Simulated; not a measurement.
# Bi2Se3: computed property card

Bi₂Se₃:
```
Bi2Se3
1.0
    2.07210     1.19633     9.47755
   -2.07210     1.19633     9.47755
    0.00000    -2.39266     9.47755
Bi Se
2 3
Cartesian
  0.00000   0.00000  11.39886
  0.00000   0.00000  17.03378
  0.00000   0.00000   0.00000
  0.00000   0.00000   5.98345
  0.00000   0.00000  22.44919
```

Space group R-3m (No. 166); conventional cell a = b = 4.144 Å, c = 28.433 Å, α = β = 90.00°, γ = 120.00°.

Method: PBE+D3(BJ) (plane waves, PAW). Structure relaxed to zero pressure with the same functional. Other levels are named where they apply.

Cell and energy:

```json
{
  "volume_per_atom": "28.19 Å³",
  "density": "7.71 g/cm³",
  "Formation energy from the elements (no fitted shifts)": "-39 kJ/mol of atoms"
}
```

Electronic structure:

```json
{
 "band_gap": "0.16 eV (direct)",
 "valence_band_maximum": "at Γ",
 "conduction_band_minimum": "at Γ",
 "electron_effective_mass": "0.090, 0.094, 0.094 mₑ (principal values)",
 "hole_effective_mass": "0.090, 0.13, 0.13 mₑ (principal values)",
 "HSE06 gap on the PBE+D3(BJ) cell": "0.57 eV",
 "Gap with spin–orbit coupling": "0.28 eV (the band order may be inverted)"
}
```

Mechanics:

```json
{
 "Bulk modulus (Birch–Murnaghan fit)": "34.1 GPa",
 "Pressure derivative B′": "11.0",
 "Elastic constants (relaxed ions, GPa)": "C11 = 86.7, C12 = 23.7, C13 = 24.9, C14 = -14.6, C33 = 45.3, C44 = 28.5",
 "mechanical_stability": "stable (all eigenvalues of C positive)",
 "hill_bulk_and_shear_moduli": "38.9 and 24.1 GPa",
 "Young's modulus": "59.9 GPa",
 "Poisson's ratio": "0.24",
 "debye_temperature_from_the_elastic_constants": "192 K"
}
```

Phonons:

```json
{
  "Highest zone-centre frequency (without LO–TO term)": "179 cm⁻¹",
  "zone_centre_stability": "no imaginary mode at Γ"
}
```

Charges:

```json
{
 "bader_charges": "Bi +1.01, Se -0.84 to -0.59 e"
}
```

Measured values beside these (the calculation is for a static lattice, so differences also hold thermal and zero-point effects unless the basis says static lattice):

```tsv
quantity	measured	PBE+D3(BJ)	basis and source
gap (eV)	0.30	0.16 (0.28 with spin–orbit coupling); HSE06 0.57	temperature not stated; as given in Sudong Park, Byungki Ryu, Journal of the Korean Physical Society (2016), arXiv:1610.06451
a (Å)	4.143	4.144	temperature not stated; as given in Xin Luo, Michael B. Sullivan, Su Ying Quek, Physical Review B (2012), arXiv:1308.1523
c (Å)	28.636	28.433	temperature not stated; as given in Xin Luo, Michael B. Sullivan, Su Ying Quek, Physical Review B (2012), arXiv:1308.1523
ΔH_f (eV/atom)	-0.29	-0.40	room temperature; 298 K; as given in Amanda Wang, Ryan Kingsbury, Matthew McDermott et al., Scientific Reports (2021), doi:10.1038/s41598-021-94550-5
```

The PBE+D3(BJ) relaxation kept the symmetry of its start. The references are the lowest solids computed at this level, not always the standard phases. Spin–orbit coupling is left out wherever it is not named.

Potentials: the later of the program's two PAW sets.
